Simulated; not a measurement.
## Property card for YIn

Method: DFT PBEsol, scalar-relativistic, plane waves, PAW.

Settings: cutoff 420 eV, Γ-centred mesh 12×12×12 on the computed 2-atom cell, Gaussian smearing of 0.10 eV; no spin polarisation.

The structure is relaxed at this level of theory with its symmetry kept. Whether it is the stable form of this composition wasn't checked.

```cif
data_structure
_symmetry_space_group_name_H-M 'P 1'
_symmetry_Int_Tables_number 1
_cell_length_a 3.7062
_cell_length_b 3.7062
_cell_length_c 3.7062
_cell_angle_alpha 90.000
_cell_angle_beta 90.000
_cell_angle_gamma 90.000
_cell_volume 50.91
loop_
_atom_site_label
_atom_site_type_symbol
_atom_site_fract_x
_atom_site_fract_y
_atom_site_fract_z
_atom_site_occupancy
Y1 Y 0.50000 0.50000 0.50000 1
In1 In 0.00000 0.00000 0.00000 1
```

- Space group: Pm-3m (No. 221)
- Volume per atom: 25.45 Å³
- Formation energy from the elements' standard states (uncorrected): -0.558 eV/atom
- Kohn–Sham band gap: none (metal)
- Density of states at the Fermi level: 0.95 states/eV per cell
- Löwdin character within 0.5 eV of the Fermi level: Y 4d 71 %, In 5p 18 %
- Bulk modulus: 63 GPa
- Its pressure derivative: 4.2
- Bader charges (e): Y (1 in the cell) 1.22, In (1 in the cell) -1.22

Timing: 11 of the runs behind this needed 1.7 to 41 s of wall time each (median 4 s), on 1 to 4 threads of Arm Neoverse V1 (where recorded). Of these: PBEsol single point (8 runs), 3.1 to 20 s each on one thread; PBEsol cell relaxation, 24 s on one thread. This isn't a like-for-like benchmark. Some hosts were shared with other jobs. The program was a development build.
